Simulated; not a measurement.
# SiH₄+ (doublet): wave-function methods side by side at scale of all distances = 1.296, 6-31G, part 2 of 2

Gaussian basis; 6-31G, core rule «outside noble gas», up to 5 orbitals frozen. Earlier steps stand in the parts before.

## (13) CASSCF and NEVPT2, 3 electrons in 3 orbitals

in.yaml reads:

```yaml
crystal:
  periodic: [false, false, false]
  atoms:
    - {symbol: Si, position_ang: [0.000000, 0.000000, 0.000000]}
    - {symbol: H, position_ang: [-0.014471, 1.413753, 1.404578]}
    - {symbol: H, position_ang: [-0.021829, -1.404643, 1.413594]}
    - {symbol: H, position_ang: [0.021829, 1.404643, -1.413594]}
    - {symbol: H, position_ang: [0.014471, -1.413753, -1.404578]}
basis:
  gaussian: {orbitals: 6-31G}
total_charge: 1
magnetization: {spin_polarized: false, initial_magnetization: 1}
correlation: {method: sc_nevpt2, electrons: outside_noble_gas, active_space: {window: {electrons: 3, orbitals: 3}}}
```

On the command line:

```bash
> dft run in.yaml --threads 1 --pin off --events-out ev --progress --plain --max-ram 2393MiB
```

Output, cut to the lines that bear on the results:

```text
Functional definition: HF
  name "HF"
  cite "Fock, Z. Phys. 61, 126 (1930) doi:10.1007/BF01340294"
  parent pbe
[...]
268 factors; integrals over basis functions are off by at most 2.1e-4 eV
[...]
mean field -7907.33144311 eV, -290.5890707526 hartree, gradient 9.3e-6 eV, S^2 0.750000; 2 other end points of the search recorded, 0 dependent functions left out
reference -7907.33144311 eV, -290.5890707526 hartree; 9, 8 occupied and 12, 13 virtual orbitals, 268 factors
state -7908.32749580 eV, -290.6256750137 hartree
state -7908.32749580 eV, -290.6256750137 hartree; corrected -7909.80321952 eV, -290.6799068602 hartree
state -7908.22549461 eV, -290.6219265390 hartree
state -7908.22549461 eV, -290.6219265390 hartree; corrected -7909.87017023 eV, -290.6823672532 hartree
state -7908.22549461 eV, -290.6219265390 hartree; corrected -7909.87017023 eV, -290.6823672532 hartree
WARN: the results are in doubt because another end's mean lies 0.102 eV lower, and its corrected mean 0.067 eV higher
Total energy: -7909.87017023 eV, -290.6823672532 hartree
In doubt: another end's mean lies 0.102 eV lower, and its corrected mean 0.067 eV higher
```

Wall time 0.24 s (1 thread of AMD EPYC 9R45, shared host).

From the report: 5 determinants; active occupations 1.91, 1.00, 0.09. The program marks this result as in doubt; its last lines say why.

## (14) CASSCF and MRCISD+Q, 7 electrons in 8 orbitals

in.yaml: that of step 13 with these lines changed.

```diff
@@ -12,2 +12,2 @@
 magnetization: {spin_polarized: false, initial_magnetization: 1}
-correlation: {method: sc_nevpt2, electrons: outside_noble_gas, active_space: {window: {electrons: 3, orbitals: 3}}}
+correlation: {method: fic_mrcisd_q, electrons: outside_noble_gas, active_space: {window: {electrons: 7, orbitals: 8}, shells: [{species: H, l: s, shell: 1}, {species: Si, l: s, shell: 3}, {species: Si, l: p, shell: 3}]}}
```

Launched as before.

Output, cut to the lines that bear on the results:

```text
Functional definition: HF
  name "HF"
  cite "Fock, Z. Phys. 61, 126 (1930) doi:10.1007/BF01340294"
  parent pbe
[...]
459 factors; integrals over basis functions are off by at most 4.1e-8 eV
[...]
mean field -7907.33153359 eV, -290.5890740775 hartree, gradient 1.6e-6 eV, S^2 0.750000; 2 other end points of the search recorded, 0 dependent functions left out
reference -7907.33153359 eV, -290.5890740775 hartree; 9, 8 occupied and 12, 13 virtual orbitals, 459 factors
state -7910.77287998 eV, -290.7155412247 hartree
contracted CI cycle   1: correlation 0.00000000 eV, 0.0000000000 hartree, residual 3.69e0 eV
contracted CI cycle   2: correlation -0.30609233 eV, -0.0112486856 hartree, residual 7.53e-1 eV
contracted CI cycle   3: correlation -0.31731212 eV, -0.0116610052 hartree, residual 1.39e-1 eV
contracted CI cycle   4: correlation -0.31768685 eV, -0.0116747763 hartree, residual 2.81e-2 eV
contracted CI cycle   5: correlation -0.31770099 eV, -0.0116752962 hartree, residual 6.11e-3 eV
contracted CI cycle   6: correlation -0.31770164 eV, -0.0116753199 hartree, residual 1.16e-3 eV
state -7910.77287998 eV, -290.7155412247 hartree; corrected -7911.09332905 eV, -290.7273175108 hartree
Total energy: -7911.09332905 eV, -290.7273175108 hartree
Checks for a lower state left out: starts, orbital_swaps
```

Run time: 1.5 s. Hardware: 1 thread of AMD EPYC 9R45, shared host.

From the report: 500 determinants; active occupations 1.94, 1.86, 1.86, 1.02, 0.16, 0.08, 0.08, 0.02.

## (15) CASSCF and NEVPT2, 7 electrons in 8 orbitals

in.yaml: that of step 14 with these lines changed.

```diff
@@ -12,2 +12,2 @@
 magnetization: {spin_polarized: false, initial_magnetization: 1}
-correlation: {method: fic_mrcisd_q, electrons: outside_noble_gas, active_space: {window: {electrons: 7, orbitals: 8}, shells: [{species: H, l: s, shell: 1}, {species: Si, l: s, shell: 3}, {species: Si, l: p, shell: 3}]}}
+correlation: {method: sc_nevpt2, electrons: outside_noble_gas, active_space: {window: {electrons: 7, orbitals: 8}, shells: [{species: H, l: s, shell: 1}, {species: Si, l: s, shell: 3}, {species: Si, l: p, shell: 3}]}}
```

Launched as before.

Output:

```text
Functional definition: HF
  name "HF"
  cite "Fock, Z. Phys. 61, 126 (1930) doi:10.1007/BF01340294"
  parent pbe
  exchange = exact_x
  correlation = 0
459 factors; integrals over basis functions are off by at most 4.1e-8 eV
mean field evaluation 1: about -7907.1339 eV, gradient 5.2e0 eV
mean field evaluation 2: about -7907.1337 eV, gradient 5.2e0 eV
mean field evaluation 4: about -7907.3302 eV, gradient 4.0e-1 eV
mean field evaluation 8: about -7907.3315 eV, gradient 2.3e-6 eV
mean field evaluation 16: about -7907.0279 eV, gradient 2.9e0 eV
mean field -7907.33153359 eV, -290.5890740775 hartree, gradient 1.6e-6 eV, S^2 0.750000; 2 other end points of the search recorded, 0 dependent functions left out
reference -7907.33153359 eV, -290.5890740775 hartree; 9, 8 occupied and 12, 13 virtual orbitals, 459 factors
state -7910.77287998 eV, -290.7155412247 hartree
state -7910.77287998 eV, -290.7155412247 hartree; corrected -7911.02494715 eV, -290.7248045225 hartree
Total energy: -7911.02494715 eV, -290.7248045225 hartree
Checks for a lower state left out: starts, orbital_swaps
```

Run time: 0.99 s. Hardware: 1 thread of AMD EPYC 9R45, shared host.

From the report: 500 determinants; active occupations 1.94, 1.86, 1.86, 1.02, 0.16, 0.08, 0.08, 0.02.

## (16) Full CI

in.yaml: that of step 15 with these lines changed.

```diff
@@ -12,2 +12,2 @@
 magnetization: {spin_polarized: false, initial_magnetization: 1}
-correlation: {method: sc_nevpt2, electrons: outside_noble_gas, active_space: {window: {electrons: 7, orbitals: 8}, shells: [{species: H, l: s, shell: 1}, {species: Si, l: s, shell: 3}, {species: Si, l: p, shell: 3}]}}
+correlation: {method: fci, electrons: outside_noble_gas}
```

The command is unchanged.

Output:

```text
Functional definition: HF
  name "HF"
  cite "Fock, Z. Phys. 61, 126 (1930) doi:10.1007/BF01340294"
  parent pbe
  exchange = exact_x
  correlation = 0
459 factors; integrals over basis functions are off by at most 4.1e-8 eV
mean field evaluation 1: about -7907.1339 eV, gradient 5.2e0 eV
mean field evaluation 2: about -7907.1337 eV, gradient 5.2e0 eV
mean field evaluation 4: about -7907.3302 eV, gradient 4.0e-1 eV
mean field evaluation 8: about -7907.3315 eV, gradient 2.3e-6 eV
mean field evaluation 16: about -7907.0279 eV, gradient 2.9e0 eV
mean field -7907.33153359 eV, -290.5890740775 hartree, gradient 1.6e-6 eV, S^2 0.750000; 2 other end points of the search recorded, 0 dependent functions left out
mean field evaluation 32: about -7908.1738 eV, gradient 8.5e-3 eV
5 core orbitals not correlated: weight in the atoms' cores, before any rotation towards them, 1.000 or more for the frozen orbitals, at most 0.000 for the correlated occupied ones
reference -7907.33153359 eV, -290.5890740775 hartree; 4, 3 occupied and 12, 13 virtual orbitals, 459 factors
state -7911.09746840 eV, -290.7274696294 hartree
Total energy: -7911.09746840 eV, -290.7274696294 hartree
```

Run time: 1.4 s. Hardware: 1 thread of AMD EPYC 9R45, shared host.

From the report: 136,152 determinants, symmetry Ag.

## (17) Natural occupations

Natural occupations of the FCI state about the gap (report; correlated orbitals 1 to 10): 1.937, 1.859, 1.859, 1.015, 0.154, 0.074, 0.074, 0.016, 0.003, 0.003. The count of effectively unpaired electrons, Σ n²(2 − n)², is 1.27; a single determinant of this spin has 1.

## (18) The ladder

The yardstick is full CI for this spin, exact in this basis with these frozen cores. Rows without a time come out of other runs: HF, MP2 and CCSD of CCSD(T), CCSDT of CCSDT(Q), CASSCF and MRCISD of the multireference runs.

Differences are taken before rounding.

| method | energy from the lowest RHF (kJ/mol) | from FCI (kJ/mol) | time |
| --- | --- | --- | --- |
| RHF | 0.0 | +363.4 |  |
| UHF | -81.3 | +282.1 |  |
| RMP2 | -223.9 | +139.5 |  |
| UMP2 | -219.6 | +143.7 |  |
| CISD | -318.5 | +44.9 | 0.18 s |
| RCCSD | -344.8 | +18.6 |  |
| UCCSD | -348.3 | +15.0 |  |
| RCCSD(T) | -356.4 | +7.0 | 0.36 s |
| UCCSD(T) | -356.0 | +7.4 | 0.36 s |
| BCCD(T) | -356.2 | +7.2 | 0.45 s |
| RCCSDT | -362.5 | +0.9 |  |
| UCCSDT | -362.6 | +0.8 |  |
| CISDTQ | -361.9 | +1.5 | 1.1 s |
| RCCSDT(Q) | -363.1 | +0.3 | 1.9 s |
| UCCSDT(Q) | -363.1 | +0.2 | 1.8 s |
| RCCSDTQ | -363.4 | 0.0 | 9 s |
| UCCSDTQ | -363.4 | 0.0 | 10 s |
| CASSCF valence | -332.0 | +31.3 |  |
| NEVPT2 valence | -356.4 | +7.0 | 0.99 s |
| MRCISD valence | -362.7 | +0.7 |  |
| MRCISD+Q valence | -363.0 | +0.4 | 1.5 s |
| FCI | -363.4 | 0 | 1.4 s |

Among the levels timed on like hardware and quicker than the yardstick, those that no quicker one beats, quickest first: CISD (0.18 s, +44.9 kJ/mol); RCCSD(T) (0.36 s, +7.0 kJ/mol); NEVPT2 valence (0.99 s, +7.0 kJ/mol); CISDTQ (1.1 s, +1.5 kJ/mol). Runs this short are mostly start-up, so their order is noise.


## (19) What came out

The summary covers parts 1 to 2.

```
                         quantity                                                                                             value
         FCI below the RHF energy                                                                                        -3.7660 eV
                    RMP2 from FCI                                                                                     +139.5 kJ/mol
                    UMP2 from FCI                                                                                     +143.7 kJ/mol
                   RCCSD from FCI                                                                                      +18.6 kJ/mol
                RCCSD(T) from FCI                                                                                       +7.0 kJ/mol
                UCCSD(T) from FCI                                                                                       +7.4 kJ/mol
               RCCSDT(Q) from FCI                                                                                       +0.3 kJ/mol
               UCCSDT(Q) from FCI                                                                                       +0.2 kJ/mol
          NEVPT2 valence from FCI                                                                                       +7.0 kJ/mol
        MRCISD+Q valence from FCI                                                                                       +0.4 kJ/mol
levels within 1 kcal/mol (43 meV)  RCCSDT, UCCSDT, CISDTQ, RCCSDT(Q), UCCSDT(Q), RCCSDTQ, UCCSDTQ, MRCISD valence, MRCISD+Q valence
                    T1 diagnostic                                                                                             0.046
   effectively unpaired electrons                                                                                              1.27
```

What this shows: RCCSD(T) lands +7.0 kJ/mol from the yardstick (1.9 % of the correlation energy). The occupations show some static correlation. Of the multireference levels listed MRCISD+Q valence comes nearest in total energy (+0.4 kJ/mol), which doesn't show that its space is the better one. These misses are within one basis, not against nature; the frozen cores of restricted and unrestricted runs differ, which can shift their rows.
